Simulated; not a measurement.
Q: PbF₂ (fluorite, Fm-3m) is relaxed with plane-wave PAW HSE06. What lattice parameters of the conventional cell result?

A: a = 5.952 Å.

Q: Is it a metal or does it have a gap at this level?

A: A gap of 5.74 eV, indirect.

Measured, for comparison: a (Å) 5.940 [temperature not stated; as given in E. Cadelano, G. Cappellini, The European Physical Journal B (2011), arXiv:1107.5962] against 5.952. The calculation is for a static lattice.

The cell was relaxed with HSE06 under the symmetry of its start. The hybrid was solved on a coarse mesh, the path and, where they were found, the r²SCAN edge points; its band edges are the extreme levels among these. Spin–orbit coupling is left out wherever it is not named.

Potentials: the later of the program's two PAW sets.
